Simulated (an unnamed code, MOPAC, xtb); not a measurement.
The molecule SiH, multiplicity 2 (the spin of the measured ground state).

Seven points along R, fitted to fifth degree in 1/R; most abundant isotopes. Runs in def2 and cc sets follow the lowest solution found near the PBE0 minimum.

Codes used: unnamed code; MOPAC for PM3, PM6 (differences of heats of formation); xtb for the GFN methods. Values without a source in brackets are computed. The GFN methods have no spin term and hold the electronic entropy of 300 K.

```csv
level,r_e (Å),ω_e (cm⁻¹),ω_e x_e (cm⁻¹),α_e (cm⁻¹),D_e (eV),dipole (D)
PM3,1.508,1909,66,-0.33,-,-
PM6,1.550,1981,25,-0.0078,-,-
GFN1-xTB,1.516,1901,-2.5,0.23,-,-
GFN2-xTB,1.516,1743,95,0.61,-,-
SVWN5/def2-TZVPP,1.545,1952,32,0.21,3.49,0.10
PBE/def2-TZVPP,1.545,1952,33,0.21,3.12,0.08
r2SCAN/def2-TZVPP,1.530,2018,33,0.21,3.13,0.16
B97M-V/def2-TZVPP,1.532,1963,31,0.21,3.32,0.01
B3LYP/def2-TZVPP,1.529,2008,33,0.21,3.25,0.06
PBE0/def2-TZVPP,1.532,2023,32,0.20,3.10,0.14
BHLYP/def2-TZVPP,1.516,2083,32,0.20,3.20,0.12
CAM-B3LYP/def2-TZVPP,1.523,2049,32,0.20,3.24,0.10
wB97X-V/def2-TZVPP,1.526,2062,30,0.19,3.25,0.18
wB97M-V/def2-TZVPP,1.521,2051,32,0.20,3.24,0.02
B2PLYP/def2-TZVPP,1.522,2050,33,0.21,3.17,-
CCSD/aug-cc-pV(T+d)Z,1.523,2040,34,0.21,-,-
CCSD/def2-TZVPP,1.522,2056,35,0.21,3.10,-
CCSD/aug-cc-pV(Q+d)Z,1.521,2059,35,0.21,-,-
CCSD/def2-QZVPP,1.520,2061,35,0.21,3.15,-
CCSD(T)/aug-cc-pV(T+d)Z,1.525,2028,35,0.21,-,-
CCSD(T)/def2-TZVPP,1.524,2044,35,0.21,3.12,-
CCSD(T)/aug-cc-pV(Q+d)Z,1.523,2046,36,0.22,-,-
CCSD(T)/def2-QZVPP,1.522,2049,36,0.21,3.17,-
"CCSD(T)/CBS(aug-cc-pV(T+d)Z, aug-cc-pV(Q+d)Z)",1.522,2053,36,0.21,-,-
"CCSD(T)/CBS(def2-TZVPP, def2-QZVPP)",1.522,2049,36,0.21,-,-
```

D_e counts from each atom's lowest state at the same level, without counterpoise or zero-point energy.

Frozen-core correlation. CBS(a, b) extrapolates the correlation energy as X⁻³ and adds the Hartree–Fock energy of set b. The state that PM3, PM6 reach isn't checked.

Measured for the ground state: r_e 1.5201 Å [Huber and Herzberg (1979), NIST Chemistry WebBook]. ω_e 2042.5 cm-1, ω_e x_e 36.055 cm-1, B_e 7.5039 cm-1, α_e 0.21814 cm-1 [Irikura, J. Phys. Chem. Ref. Data 36, 389 (2007)]. D_0 3.001 ± 0.02 eV (a handbook's tabulated 298 K bond energy less 3RT/2; such tables hold older values) [Luo, bond dissociation energies, CRC Handbook].
